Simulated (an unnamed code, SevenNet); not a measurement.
## Cubic ReO₃, equilibrium lattice constant a

Reference value: 3.750 Å (measured, 12 K, zero-point motion not removed; as tabulated in Božin et al. (2012), arXiv:1206.7116).

```
level (code)           value (Å)  difference (%)
---------------------  ---------  --------------
SevenNet-0                 3.793           +1.15
LDA (unnamed code)               3.723           -0.72
PBE (unnamed code)               3.775           +0.67
PBEsol (unnamed code)            3.746           -0.11
r²SCAN+SOC (unnamed code)        3.746           -0.11
HSE06 (unnamed code)             3.727           -0.61
Hartree–Fock (unnamed code)      3.687           -1.68
```

Once the reference is moved by up to 0.33 % (a margin picked here for doubts on the reference and the settings, and for temperature and zero-point motion) and values within 0.10 % count as equal, the nearest can be PBEsol (-0.11 %), r²SCAN+SOC (-0.11 %), HSE06 (-0.61 %) or PBE (+0.67 %). By the same margin the farthest can be Hartree–Fock (-1.68 %) or SevenNet-0 (+1.15 %).

The measured value isn't corrected to a static lattice, so vibrations enter the comparison. A static lattice is as a rule a little smaller than the measured one. The crystal itself was run without spin with LDA, PBE, PBEsol, HSE06, Hartree–Fock; a magnetic state was not tried in these runs. Density-functional levels without +SOC have no spin–orbit coupling. HSE06, Hartree–Fock: the run has no spin polarisation, so it can have missed a magnetic state. Cutoffs and k meshes differ between the levels. The unnamed code's density-functional and Hartree–Fock values are scalar-relativistic unless marked +SOC, with PAW data made under PBE.

Machine-learned potentials (SevenNet-0) are trained on DFT data: a solid inside that data is no test of them.

Differences are worked out from the printed values.

The unnamed code is an electronic-structure program.
